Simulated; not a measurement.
In plane-wave PAW r²SCAN+D4, WS2 in the hexagonal phase (P6_3/mmc; W on 2c, S on 4f) relaxes to a = 3.172 Å, c = 12.552 Å. W has 6 nearest neighbours from 2.41 Å (trigonal prismatic); S has 3 nearest neighbours from 2.41 Å (trigonal pyramidal). Against the elements it lies at -0.93 eV/atom, with no fitted shifts.

The Kohn–Sham gap is 1.18 eV (indirect). The valence maximum lies at Γ and the conduction minimum on the K–Γ line, 48 % of the way from K (6 equivalent valleys). The screened hybrid HSE06 puts the gap at 1.60 eV. Gap from r²SCAN+D4 with spin–orbit coupling: 1.12 eV. The electron mass is 0.51, 0.53, 0.59 mₑ (principal values). The hole mass is 0.64, 0.64, 0.74 mₑ (principal values).

The bulk modulus is 36.8 GPa. Bader charges are W +1.46, S -0.73 e.

Measured, for comparison: gap (eV) 1.35 [bulk 2H; room temperature; as given in Carlos M. O. Bastos, Rafael Besse, Juarez L. F. Da Silva et al., Physical Review Materials (2019), arXiv:1903.08112] against 1.18 (1.12 with spin–orbit coupling); HSE06 1.60; a (Å) 3.153 [room temperature; 300 K; as given in arXiv:1605.07067] against 3.172; c (Å) 12.323 [room temperature; 300 K; as given in arXiv:1605.07067] against 12.552. The calculation is for a static lattice.

The r²SCAN+D4 relaxation kept the symmetry of its start. No spin polarisation was allowed. The references are the lowest solids computed at this level, not always the standard phases. Spin–orbit coupling is left out wherever it is not named.

Potentials: the later of the program's two PAW sets.
